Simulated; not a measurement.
# CH₆Si (singlet): one geometry, many settings at distance C1–H5 along a hydrogen transfer = 1.361 Å, part 2 of 2

Gaussian basis; the settings change from run to run.

## Step 7: NEVPT2(8,4)/6-31G*

Contents of in.yaml:

```yaml
crystal:
  periodic: [false, false, false]
  atoms:
    - {symbol: C, position_ang: [-1.930323, 0.038195, -0.000001]}
    - {symbol: H, position_ang: [-2.293529, 1.065495, 0.000000]}
    - {symbol: H, position_ang: [-2.293529, -0.475456, 0.889668]}
    - {symbol: H, position_ang: [-2.293529, -0.475456, -0.889669]}
    - {symbol: H, position_ang: [-0.569323, 0.038195, 0.000000]}
    - {symbol: Si, position_ang: [0.978677, 0.038195, 0.000000]}
    - {symbol: H, position_ang: [1.590857, -0.836090, 1.090013]}
    - {symbol: H, position_ang: [1.590857, -0.836089, -1.090012]}
basis:
  gaussian: {orbitals: "6-31G*"}
correlation: {method: sc_nevpt2, electrons: outside_noble_gas, active_space: {window: {electrons: 8, orbitals: 4}}}
```

The run is started by

```bash
dft run in.yaml --threads 1 --pin off --events-out ev --progress --plain --max-ram 2393MiB
```

Output:

```text
Functional definition: HF
  name "HF"
  cite "Fock, Z. Phys. 61, 126 (1930) doi:10.1007/BF01340294"
  parent pbe
  exchange = exact_x
  correlation = 0
499 factors; integrals over basis functions are off by at most 9.0e-4 eV
mean field evaluation 1: about -8981.8494 eV, gradient 1.7e1 eV
mean field evaluation 2: about -8981.8516 eV, gradient 1.7e1 eV
mean field evaluation 4: about -8982.9078 eV, gradient 2.2e0 eV
mean field evaluation 8: about -8982.9529 eV, gradient 1.1e-1 eV
mean field -8982.95324388 eV, -330.1174428483 hartree, gradient 8.8e-7 eV, S^2 0.000000; 0 other end points of the search recorded, 0 dependent functions left out; unrestricted orbitals would lower it
reference -8982.95324388 eV, -330.1174428483 hartree; 13, 13 occupied and 33, 33 virtual orbitals, 499 factors
state -8982.95324388 eV, -330.1174428483 hartree
state -8982.95324388 eV, -330.1174428483 hartree; corrected -8988.59899308 eV, -330.3249203046 hartree
WARN: 4 active orbitals are nearly empty or full. The corrections depend on them more than the energy does, and are more stable in an active space without them
Total energy: -8988.59899308 eV, -330.3249203046 hartree
```

Wall time 2.8 s (1 thread of Intel Xeon Platinum 8259CL at 2.50GHz, shared host).

From the report: 1 determinant; active occupations 2.00, 2.00, 2.00, 2.00. The report marks this result as in doubt.

## Step 8: CCSDT on UHF/6-31G

Edit in.yaml of step 7 so:

```diff
@@ -12,3 +12,6 @@
 basis:
-  gaussian: {orbitals: "6-31G*"}
-correlation: {method: sc_nevpt2, electrons: outside_noble_gas, active_space: {window: {electrons: 8, orbitals: 4}}}
+  gaussian: {orbitals: 6-31G}
+magnetization: {spin_polarized: true, initial_magnetization: 0}
+hamiltonian: {pseudopotentials: {relativity: scalar}}
+correlation: {method: ccsdt, electrons: outside_noble_gas, diis_vectors: 4}
+accuracy: high
```

Launched as before.

Output:

```text
Functional definition: HF
  name "HF"
  cite "Fock, Z. Phys. 61, 126 (1930) doi:10.1007/BF01340294"
  parent pbe
  exchange = exact_x
  correlation = 0
838 factors; integrals over basis functions are off by at most 4.2e-9 eV
mean field evaluation 1: about -8996.0018 eV, gradient 1.1e1 eV
mean field evaluation 2: about -8995.9994 eV, gradient 1.1e1 eV
mean field evaluation 4: about -8996.9017 eV, gradient 1.4e0 eV
mean field evaluation 8: about -8996.9417 eV, gradient 7.8e-3 eV
mean field evaluation 16: about -8997.0453 eV, gradient 7.6e-1 eV
mean field evaluation 32: about -8997.2143 eV, gradient 1.6e-1 eV
mean field evaluation 64: about -8997.2144 eV, gradient 1.2e-4 eV
mean field evaluation 96: about -8997.2125 eV, gradient 2.0e-1 eV
mean field evaluation 128: about -8996.3160 eV, gradient 2.6e0 eV
mean field evaluation 160: about -8995.4403 eV, gradient 4.2e-4 eV
mean field evaluation 192: about -8995.4371 eV, gradient 3.6e-1 eV
mean field -8997.21387652 eV, -330.6415114313 hartree, gradient 2.8e-8 eV, S^2 0.632470; 7 other end points of the search recorded, 0 dependent functions left out
determinant -8997.21387652 eV, -330.6415114313 hartree, with singles and doubles -9002.25977002 eV, -330.8269445974 hartree
determinant -8995.44034169 eV, -330.5763352288 hartree, with singles and doubles -9000.90706790 eV, -330.7772337115 hartree
determinant -8996.94172376 eV, -330.6315100019 hartree, with singles and doubles -9002.35910527 eV, -330.8305951004 hartree
6 core orbitals not correlated: weight in the atoms' cores, before any rotation towards them, 1.000 or more for the frozen orbitals, at most 0.000 for the correlated occupied ones
reference -8997.21387652 eV, -330.6415114313 hartree; 7, 7 occupied and 21, 21 virtual orbitals, 838 factors
second order -3.90997117 eV of doubles, -0.00000000 eV of singles
cycle   1  -4.56736081 eV  change   -6.6e-1 eV  update   8.0e-2
cycle   2  -5.00245594 eV  change   -4.4e-1 eV  update   4.2e-2
cycle   3  -5.08394894 eV  change   -8.1e-2 eV  update   2.8e-2
cycle   4  -5.11557226 eV  change   -3.2e-2 eV  update   2.3e-2
cycle   5  -5.14503217 eV  change   -2.9e-2 eV  update   2.0e-2
cycle   6  -5.19251950 eV  change   -4.7e-2 eV  update   1.7e-2
cycle   7  -5.26026789 eV  change   -6.8e-2 eV  update   1.3e-2
cycle   8  -5.27384597 eV  change   -1.4e-2 eV  update   8.9e-3
cycle   9  -5.28742149 eV  change   -1.4e-2 eV  update   5.9e-3
cycle  10  -5.29123037 eV  change   -3.8e-3 eV  update   3.2e-3
cycle  11  -5.29026273 eV  change    9.7e-4 eV  update   1.7e-3
cycle  12  -5.29002548 eV  change    2.4e-4 eV  update   9.9e-4
cycle  13  -5.29013332 eV  change   -1.1e-4 eV  update   5.4e-4
cycle  14  -5.29086533 eV  change   -7.3e-4 eV  update   4.2e-4
cycle  15  -5.29141966 eV  change   -5.5e-4 eV  update   3.3e-4
cycle  16  -5.29224814 eV  change   -8.3e-4 eV  update   2.9e-4
cycle  17  -5.29292818 eV  change   -6.8e-4 eV  update   2.3e-4
cycle  18  -5.29325342 eV  change   -3.3e-4 eV  update   1.7e-4
cycle  19  -5.29359746 eV  change   -3.4e-4 eV  update   1.3e-4
cycle  20  -5.29365228 eV  change   -5.5e-5 eV  update   6.7e-5
cycle  21  -5.29371270 eV  change   -6.0e-5 eV  update   4.0e-5
cycle  22  -5.29375188 eV  change   -3.9e-5 eV  update   2.8e-5
cycle  23  -5.29376270 eV  change   -1.1e-5 eV  update   1.7e-5
cycle  24  -5.29376291 eV  change   -2.0e-7 eV  update   1.3e-5
cycle  25  -5.29376580 eV  change   -2.9e-6 eV  update   1.1e-5
cycle  26  -5.29377518 eV  change   -9.4e-6 eV  update   1.1e-5
cycle  27  -5.29379865 eV  change   -2.3e-5 eV  update   9.4e-6
cycle  28  -5.29381868 eV  change   -2.0e-5 eV  update   6.6e-6
cycle  29  -5.29384142 eV  change   -2.3e-5 eV  update   4.8e-6
cycle  30  -5.29385212 eV  change   -1.1e-5 eV  update   2.8e-6
cycle  31  -5.29385300 eV  change   -8.8e-7 eV  update   1.3e-6
cycle  32  -5.29385357 eV  change   -5.8e-7 eV  update   8.6e-7
cycle  33  -5.29385336 eV  change    2.2e-7 eV  update   5.3e-7
cycle  34  -5.29385320 eV  change    1.6e-7 eV  update   3.0e-7
cycle  35  -5.29385324 eV  change   -3.8e-8 eV  update   2.2e-7
cycle  36  -5.29385341 eV  change   -1.7e-7 eV  update   2.0e-7
cycle  37  -5.29385349 eV  change   -7.9e-8 eV  update   1.7e-7
cycle  38  -5.29385383 eV  change   -3.4e-7 eV  update   1.5e-7
cycle  39  -5.29385433 eV  change   -5.0e-7 eV  update   1.2e-7
cycle  40  -5.29385458 eV  change   -2.4e-7 eV  update   6.7e-8
cycle  41  -5.29385467 eV  change   -9.0e-8 eV  update   4.0e-8
cycle  42  -5.29385470 eV  change   -3.4e-8 eV  update   2.1e-8
cycle  43  -5.29385472 eV  change   -1.3e-8 eV  update   1.2e-8
cycle  44  -5.29385472 eV  change   -5.1e-9 eV  update   7.0e-9
cycle  45  -5.29385472 eV  change  -7.0e-10 eV  update   4.5e-9
cycle  46  -5.29385472 eV  change  -7.2e-10 eV  update   3.2e-9
cycle  47  -5.29385472 eV  change  -6.9e-10 eV  update   2.7e-9
cycle  48  -5.29385472 eV  change   -1.3e-9 eV  update   2.5e-9
cycle  49  -5.29385473 eV  change   -2.4e-9 eV  update   2.3e-9
cycle  50  -5.29385473 eV  change   -3.2e-9 eV  update   2.0e-9
cycle  51  -5.29385473 eV  change   -4.7e-9 eV  update   1.7e-9
cycle  52  -5.29385474 eV  change   -4.2e-9 eV  update   1.3e-9
cycle  53  -5.29385474 eV  change   -2.5e-9 eV  update  8.9e-10
cycle  54  -5.29385474 eV  change   -1.2e-9 eV  update  5.6e-10
cycle  55  -5.29385474 eV  change  -4.0e-10 eV  update  3.6e-10
Total energy: -9002.50773126 eV, -330.8360570048 hartree
Relativity: scalar
```

Wall time 24 s (1 thread of Intel Xeon Platinum 8259CL at 2.50GHz, shared host).

From the report: ⟨S²⟩ of the determinant 0.632 (pure singlet: 0.00); correlation -5.2939 eV; T1 0.094; largest double amplitude 0.24. The determinant is far from a pure spin state, so its energy mixes those of several spin states (harmless only where they are near-degenerate, as at dissociation).

## Step 9: CCSD(T) on UHF/cc-pVDZ

Edit in.yaml of step 8 so:

```diff
@@ -12,6 +12,5 @@
 basis:
-  gaussian: {orbitals: 6-31G}
+  gaussian: {orbitals: cc-pVDZ}
 magnetization: {spin_polarized: true, initial_magnetization: 0}
-hamiltonian: {pseudopotentials: {relativity: scalar}}
-correlation: {method: ccsdt, electrons: outside_noble_gas, diis_vectors: 4}
+correlation: {method: ccsd_t, electrons: outside_noble_gas}
 accuracy: high
```

Same command.

Output:

```text
Functional definition: HF
  name "HF"
  cite "Fock, Z. Phys. 61, 126 (1930) doi:10.1007/BF01340294"
  parent pbe
  exchange = exact_x
  correlation = 0
1435 factors; integrals over basis functions are off by at most 3.5e-9 eV
mean field evaluation 1: about -8981.9897 eV, gradient 1.4e1 eV
mean field evaluation 2: about -8982.0249 eV, gradient 1.4e1 eV
mean field evaluation 4: about -8983.5255 eV, gradient 1.7e0 eV
mean field evaluation 8: about -8983.6012 eV, gradient 1.0e-1 eV
mean field evaluation 16: about -8983.6018 eV, gradient 2.7e-8 eV
mean field evaluation 32: about -8983.7665 eV, gradient 2.2e0 eV
mean field evaluation 64: about -8983.6018 eV, gradient 4.4e-8 eV
mean field evaluation 96: about -8983.0221 eV, gradient 4.9e0 eV
mean field evaluation 128: about -8980.4858 eV, gradient 1.3e1 eV
mean field evaluation 160: about -8983.7980 eV, gradient 1.4e0 eV
mean field evaluation 192: about -8982.0919 eV, gradient 2.1e-3 eV
mean field evaluation 224: about -8980.1956 eV, gradient 1.4e1 eV
mean field evaluation 256: about -8983.6018 eV, gradient 2.7e-8 eV
mean field -8983.91298774 eV, -330.1527127843 hartree, gradient 2.5e-8 eV, S^2 0.658784; 7 other end points of the search recorded, 0 dependent functions left out
determinant -8983.91298774 eV, -330.1527127843 hartree, with singles and doubles -8992.18515982 eV, -330.4567095014 hartree
determinant -8982.09193772 eV, -330.0857904306 hartree, with singles and doubles -8990.65081376 eV, -330.4003233238 hartree
determinant -8983.60179644 eV, -330.1412767153 hartree, with singles and doubles -8992.29512112 eV, -330.4607505045 hartree
6 core orbitals not correlated: weight in the atoms' cores, before any rotation towards them, 1.000 or more for the frozen orbitals, at most 0.000 for the correlated occupied ones
reference -8983.91298774 eV, -330.1527127843 hartree; 7, 7 occupied and 49, 49 virtual orbitals, 1435 factors
second order -6.80134514 eV of doubles, -0.00000000 eV of singles
cycle   1  -8.27539679 eV  change   -3.2e-3 eV  update   9.4e-3
cycle   2  -8.28815542 eV  change   -1.3e-2 eV  update   7.9e-3
cycle   3  -8.29222322 eV  change   -4.1e-3 eV  update   5.6e-3
cycle   4  -8.30461660 eV  change   -1.2e-2 eV  update   4.2e-3
cycle   5  -8.31697523 eV  change   -1.2e-2 eV  update   2.0e-3
cycle   6  -8.32155336 eV  change   -4.6e-3 eV  update   8.0e-4
cycle   7  -8.32150259 eV  change    5.1e-5 eV  update   2.9e-4
cycle   8  -8.32128314 eV  change    2.2e-4 eV  update   1.3e-4
cycle   9  -8.32114816 eV  change    1.3e-4 eV  update   6.9e-5
cycle  10  -8.32122314 eV  change   -7.5e-5 eV  update   4.1e-5
cycle  11  -8.32124396 eV  change   -2.1e-5 eV  update   1.9e-5
cycle  12  -8.32123786 eV  change    6.1e-6 eV  update   6.5e-6
cycle  13  -8.32123480 eV  change    3.1e-6 eV  update   2.7e-6
cycle  14  -8.32123482 eV  change   -1.0e-8 eV  update   9.4e-7
cycle  15  -8.32123514 eV  change   -3.3e-7 eV  update   4.4e-7
cycle  16  -8.32123478 eV  change    3.6e-7 eV  update   2.0e-7
cycle  17  -8.32123465 eV  change    1.2e-7 eV  update   7.2e-8
cycle  18  -8.32123460 eV  change    5.5e-8 eV  update   3.8e-8
cycle  19  -8.32123450 eV  change    1.0e-7 eV  update   1.1e-7
cycle  20  -8.32123447 eV  change    2.3e-8 eV  update   4.5e-8
cycle  21  -8.32123450 eV  change   -3.1e-8 eV  update   2.5e-8
cycle  22  -8.32123456 eV  change   -5.1e-8 eV  update   1.7e-8
cycle  23  -8.32123460 eV  change   -4.4e-8 eV  update   9.6e-9
cycle  24  -8.32123462 eV  change   -1.6e-8 eV  update   4.2e-9
cycle  25  -8.32123462 eV  change   -2.9e-9 eV  update   1.7e-9
cycle  26  -8.32123462 eV  change   7.3e-11 eV  update  8.3e-10
perturbative correction -0.27276796 eV, -0.0100240377 hartree
Total energy: -8992.50699032 eV, -330.4685365539 hartree
```

Wall time 22 s (1 thread of Intel Xeon Platinum 8259CL at 2.50GHz, shared host); peak memory 0.38 GiB.

From the report: ⟨S²⟩ of the determinant 0.659 (pure singlet: 0.00); correlation -8.5940 eV; T1 0.066; largest double amplitude 0.12. The determinant is far from a pure spin state, so its energy mixes those of several spin states (harmless only where they are near-degenerate, as at dissociation).

## Step 10: All runs side by side

 † marks a result that the program doubts.

```csv
level,correlated,functions,energy (eV),time
HF/cc-pVDZ,,62,-8983.6018,0.45 s
BCCD(T)/6-31G (on PBE orbitals),all,34,-8987.4008,2 s
CCSDT(Q) on RHF/STO-3G,valence,20,-8883.6091,1.2 s
CISD/cc-pVDZ,outside noble gas,62,-8991.3573,13 s
MP2 on RHF/cc-pVDZ,valence,62,-8990.9601,2.2 s
"NEVPT2(8,4)/6-31G* †",outside noble gas,46,-8988.5990,2.8 s
CCSDT on UHF/6-31G (relativity set),outside noble gas,34,-9002.5077,24 s
CCSD(T) on UHF/cc-pVDZ,outside noble gas,62,-8992.5070,22 s
```

## Step 11: Results

This closing draws on all 2 parts.

| quantity | value |
| --- | --- |
| runs | 8 |
| quickest | HF/cc-pVDZ, 0.45 s |
| slowest | CCSDT on UHF/6-31G (relativity set), 24 s |

In words: Total energies in different bases, with other cores or another treatment of relativity can't be set against each other. CCSDT on UHF/6-31G (relativity set) took 52 times as long as HF/cc-pVDZ; the jobs differ in more than the method.
